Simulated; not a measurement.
In r²SCAN (plane waves, PAW), CsCl in the CsCl type structure (Pm-3m) relaxes to a = 4.140 Å. Cs has 8 nearest neighbours from 3.59 Å (cubic); Cl has 8 nearest neighbours from 3.59 Å (cubic). Against the elements it lies at -2193 meV/atom, with no fitted shifts.

The Kohn–Sham gap is 5.91 eV (direct). The valence maximum lies at Γ and the conduction minimum at Γ. HSE06 on the same cell gives 6.53 eV. Gap from r²SCAN with spin–orbit coupling: 5.85 eV.

An equation-of-state fit gives a bulk modulus of 18.3 GPa. Bader charges are Cs +0.85, Cl -0.85 e.

Measured, for comparison: B₀ (GPa) 18.2 [room temperature; as given in arXiv:1605.08080] against 18.3; ΔH_f (eV/atom) -2.29 [room temperature; 298 K; as given in McBride, Gordon, Reno, NASA TM-4513 (1993)] against -2.19. The calculation is for a static lattice.

The r²SCAN relaxation kept the symmetry of its start. The references are the lowest solids computed at this level, not always the standard phases (solids in place of the gases). Scalar-relativistic: spin–orbit coupling is off unless named, which matters more the heavier the elements.

Potentials: the later of the program's two PAW sets.
